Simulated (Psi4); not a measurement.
**CH2ClF (chlorofluoromethane): TPSS/aug-cc-pVDZ**

What is the vertical electron affinity of CH2ClF (chlorofluoromethane) at TPSS/aug-cc-pVDZ? 

Program for the calculation: Psi4 1.11.

1 further run of the same task is left out (set aside as unsound or not needed).

**Experimental background.**

From NIST CCCBDB, for the gas: dipole moment 1.82 D.

The runs below are set against these values where they give the same quantity.

## Step 1: The molecule

CH2ClF: 5 atoms, total charge 0, spin state singlet. As SMILES, `FCCl`. The coordinates come from a PBE0-D4/def2-TZVP relaxation.

Bond lengths: F1–C2 1.355 Å, C2–Cl3 1.766 Å, C2–H4 1.089 Å, C2–H5 1.089 Å. Angles: F1–C2–Cl3 110.5°, F1–C2–H4 109.3°, F1–C2–H5 109.3°, Cl3–C2–H4 107.8°, Cl3–C2–H5 107.8°, H4–C2–H5 112.3°.

## Step 2: Energy and gradient at TPSS/aug-cc-pVDZ

Input file ch2clf.py:

```python
import psi4

psi4.set_memory('2200 MB')
psi4.set_num_threads(1)
psi4.set_output_file('psi4.out', False)

mol = psi4.geometry("""
0 1
F     -0.970450     0.560520     0.766500
C      0.083560     0.089320     0.058070
Cl    -0.422970    -1.232890    -0.998060
H      0.832130    -0.302600     0.745580
H      0.477720     0.885670    -0.572080
symmetry c1
""")

options = {'basis': 'aug-cc-pVDZ', 'reference': 'rks', 'puream': True, 'e_convergence': 1e-09, 'd_convergence': 1e-08, 'scf_type': 'pk', 'dft_radial_points': 99, 'dft_spherical_points': 590}
psi4.set_options(options)

e, wfn = psi4.gradient('tpss', return_wfn=True)
print('gradient / Eh bohr^-1')
print(e.np.round(6))
print(f'energy = {wfn.energy():.10f} Eh')
```

On the command line:

```console
$ python ch2clf.py
```

psi4.out:

```text
[...]
  Running in c1 symmetry.
[...]
  Nuclear repulsion =  101.669889195457586
[...]
  Multiplicity = 1
[...]
  Nalpha       = 17
  Nbeta        = 17
[...]
    Number of basis functions: 91
[...]
   @RKS iter   1:  -599.27640058909765   -1.18464e-01   5.45913e-03 ADIIS/DIIS
[...]
   @RKS iter  11:  -599.40297175276510   -1.37561e-11   7.07541e-09 DIIS
[...]
    Orbital Energies [Eh]
    ---------------------
    Doubly Occupied:
       1A   -101.015130     2A    -24.456901     3A    -10.143488
       4A     -9.253720     5A     -7.034066     6A     -7.023142
       7A     -7.022372     8A     -1.167520     9A     -0.811909
      10A     -0.640316    11A     -0.490265    12A     -0.487841
      13A     -0.451896    14A     -0.343903    15A     -0.341618
      16A     -0.294145    17A     -0.277409
[...]
  @RKS Final Energy:  -599.40297175276510
   => Energetics <=
    Nuclear Repulsion Energy =            101.6698891954575856
    One-Electron Energy =               -1029.0139807545988333
    Two-Electron Energy =                 372.8483498618402336
    DFT Exchange-Correlation Energy =     -44.9072300554640336
    Empirical Dispersion Energy =           0.0000000000000000
    VV10 Nonlocal Energy =                  0.0000000000000000
    Total Energy =                       -599.4029717527650973
[...]
 Multipole Moments:
 ------------------------------------------------------------------------------------
     Multipole            Electronic (a.u.)      Nuclear  (a.u.)        Total (a.u.)
 ------------------------------------------------------------------------------------
 L = 1.  Multiply by 2.5417464519 to convert [e a0] to [Debye]
 Dipole X            :         -1.8965027            2.5379658            0.6414630
 Dipole Y            :         -0.8825467            1.1537883            0.2712416
 Dipole Z            :         -0.2857818            0.3578521            0.0720703
 Magnitude           :                                                    0.7001721
[...]
  -Total Gradient:
     Atom            X                  Y                   Z
    ------   -----------------  -----------------  -----------------
       1        0.018060554427    -0.008045944181    -0.012113207015
       2       -0.017166863457    -0.001534630581     0.003231313860
       3        0.004628515456     0.011767491763     0.009367193081
       4       -0.003825991215     0.002516149017    -0.004247496705
       5       -0.001673348981    -0.004702389684     0.003756656089
[...]
```

Standard output:

```text
gradient / Eh bohr^-1
[[ 0.018061 -0.008046 -0.012113]
 [-0.017167 -0.001535  0.003231]
 [ 0.004629  0.011767  0.009367]
 [-0.003826  0.002516 -0.004247]
 [-0.001673 -0.004702  0.003757]]
energy = -599.4029717528 Eh
```

Wall time 28 s (1 thread of Intel Xeon 6975P-C (Granite Rapids), shared host); peak memory 1.4 GiB.

## Step 3: The doublet anion at the same level

Input file input.inp:

```
memory 2200 MB

molecule molecule1 {
  -1 2
  F     -0.970450     0.560520     0.766500
  C      0.083560     0.089320     0.058070
  Cl    -0.422970    -1.232890    -0.998060
  H      0.832130    -0.302600     0.745580
  H      0.477720     0.885670    -0.572080
  symmetry c1
}

set {
  basis                aug-cc-pVDZ
  reference            uks
  puream               true
  e_convergence        1e-09
  d_convergence        1e-08
  scf_type             pk
  dft_radial_points    99
  dft_spherical_points 590
  maxiter              100
}

e, wfn = gradient('tpss', return_wfn=True)
oeprop(wfn, 'MAYER_INDICES', 'DIPOLE', 'LOWDIN_CHARGES')
```

On the command line:

```console
$ psi4 input.inp input.out -n 1
```

input.out:

```text
[...]
  Running in c1 symmetry.
[...]
  Nuclear repulsion =  101.669889195457586
[...]
  Multiplicity = 2
[...]
  Nalpha       = 18
  Nbeta        = 17
[...]
    Number of basis functions: 91
[...]
   @UKS iter   1:  -598.98217536661787    1.75761e-01   8.16660e-03 ADIIS/DIIS
[...]
   @UKS iter  14:  -599.38142131082259   -6.13909e-12   6.02759e-09 DIIS
[...]
   @S^2 Observed:                7.501478546E-01
[...]
    Orbital Energies [Eh]
    ---------------------
    Alpha Occupied:
       1A   -100.883533     2A    -24.321120     3A     -9.996683
       4A     -9.122056     5A     -6.901955     6A     -6.891727
       7A     -6.890967     8A     -1.031281     9A     -0.677900
      10A     -0.500381    11A     -0.351622    12A     -0.345755
      13A     -0.317319    14A     -0.207033    15A     -0.206174
      16A     -0.164128    17A     -0.144268    18A      0.069502
    Alpha Virtual:
      19A      0.087098    20A      0.103978    21A      0.127248
      22A      0.141447    23A      0.182662    24A      0.186922
      25A      0.191717    26A      0.194870    27A      0.214918
[...]
  @UKS Final Energy:  -599.38142131082259
   => Energetics <=
    Nuclear Repulsion Energy =            101.6698891954575856
    One-Electron Energy =               -1033.5914102932138121
    Two-Electron Energy =                 377.5360899741817775
    DFT Exchange-Correlation Energy =     -44.9959901872481822
    Empirical Dispersion Energy =           0.0000000000000000
    VV10 Nonlocal Energy =                  0.0000000000000000
    Total Energy =                       -599.3814213108225886
[...]
  -Total Gradient:
     Atom            X                  Y                   Z
    ------   -----------------  -----------------  -----------------
       1        0.021832992293    -0.007536257921    -0.012668251231
       2       -0.021294469778    -0.006638178105    -0.000260851693
       3        0.008020209879     0.016785623397     0.012980286650
       4       -0.005580430692     0.003098050698    -0.004910412101
       5       -0.002954329881    -0.005707888813     0.004853997164
[...]
 Multipole Moments:
 ------------------------------------------------------------------------------------
     Multipole            Electronic (a.u.)      Nuclear  (a.u.)        Total (a.u.)
 ------------------------------------------------------------------------------------
 L = 1.  Multiply by 2.5417464519 to convert [e a0] to [Debye]
 Dipole X            :         -5.2588589            2.5379658           -2.7208931
 Dipole Y            :         -2.9793364            1.1537883           -1.8255481
 Dipole Z            :         -1.2722933            0.3578521           -0.9144412
 Magnitude           :                                                    3.4017772
[...]
```

It took 48 s on 1 thread of Intel Xeon 6975P-C (Granite Rapids), shared host; peak memory 1.4 GiB.

## Step 4: What came out

Level: TPSS/aug-cc-pVDZ.

| quantity | value |
| --- | --- |
| singlet CH2ClF: total energy | -599.40297 Eh |
| singlet CH2ClF: dipole moment | 1.78 D |
| singlet CH2ClF: HOMO energy | -7.55 eV |
| singlet CH2ClF: LUMO energy | -0.63 eV |
| singlet CH2ClF: HOMO–LUMO gap | 6.92 eV |
| singlet CH2ClF: largest force on an atom | 1.192 eV/Å |
| doublet anion: total energy | -599.38142 Eh |
| doublet anion: HOMO energy (highest over α and β) | 1.89 eV |
| doublet anion: LUMO energy (lowest over α and β) | 2.17 eV |
| doublet anion: ⟨S²⟩ | 0.750 |
| doublet anion: largest force on an atom | 1.355 eV/Å |
| vertical electron affinity (to the doublet anion) | -0.586 eV |

What this shows: The anion lies 0.59 eV (13.5 kcal/mol) above the neutral: the electron isn't bound at this level, and such a value depends on the basis. The largest force (singlet CH2ClF) is 1.19 eV/Å: the shape isn't a stationary point for this species at this level. At TPSS/aug-cc-pVDZ: The measured dipole moment is 1.82 D (NIST CCCBDB); the computed value is 0.04 D (2.2 %) too low. The HOMO (doublet anion) lies at positive energy, 1.89 eV, as semi-local functionals often give for anions; only total energies tell whether the electron is bound.
